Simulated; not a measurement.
Relaxed bulk Sc$_{2}$Al:

```
Sc Al
1.0
     4.89866    0.00000    0.00000
    -2.44933    4.24236    0.00000
     0.00000    0.00000    6.15976
Sc Al
4 2
Direct
  0.00000 0.00000 0.00000
  0.00000 0.00000 0.50000
  0.33333 0.66667 0.75000
  0.66667 0.33333 0.25000
  0.33333 0.66667 0.25000
  0.66667 0.33333 0.75000
```

Miller indices refer to the conventional cell of P6_3/mmc (No. 194), a = 4.899 Å, b = 4.899 Å, c = 6.160 Å, α = 90.00°, β = 90.00°, γ = 120.00°.

The (100) slab of 7 planes, 8.5 Å thick with 15 Å of vacuum as cut; outer planes Sc (top) and Sc (bottom).

All numbers below come from an electronic-structure code, DFT PBE, scalar-relativistic, plane waves, PAW. Plane waves to 420 eV, a k mesh through Γ of 7×6×1 on the computed 14-atom cell and Gaussian smearing (0.10 eV); no spin polarisation. The cell repeats along c with a dipole correction in the vacuum.

The slab isn't stoichiometric (Sc5Al2), so its surface energy depends on the chemical potentials; it is given with the excess atoms taken from the element's standard state, a limit at which the compound may itself be unstable, so the figure can be too low.

With the atoms at the bulk's places:

For the slab as cut, the surface energy with the excess atoms taken from the elements is 1.50 J/m² and the work function is 3.14 eV.

**Question.** What changes when all atoms relax within this surface cell and its symmetry?

**Answer.** The energy falls by 0.116 J/m² a face, and the largest move is 0.23 Å.

```
Surface energy with the excess atoms taken from the elements : 1.38 J/m²
Work function                                                : 3.18 eV
```

```tsv
plane (bottom to top)	atoms	spacing to next, bulk (Å)	relaxed (Å)	change (%)	rumpling (Å)
1	Sc2	1.414	1.087	-23.1	0.000
2	ScAl	1.414	1.517	+7.3	0.158
3	ScAl	1.414	1.406	-0.6	0.037
4	Sc2	1.414	1.406	-0.6	0.000
5	ScAl	1.414	1.517	+7.3	0.037
6	ScAl	1.414	1.087	-23.1	0.158
7	Sc2				0.000
```

Run times: 6 of the runs behind this took 1.9 s to 9.9 min of wall time each (median 34 s), on one thread of Arm Neoverse V2 or Intel Xeon 6975P-C (Granite Rapids), where recorded. Of these: PBE cell relaxation (6 atoms), 40 s; PBE single point (2 runs, 6 to 14 atoms), 27 s to 2.4 min each; PBE relaxation (14 atoms), 9.9 min. The times give a sense of scale, and aren't a controlled comparison. Some hosts were shared, so the times are rough. The program was a development build.
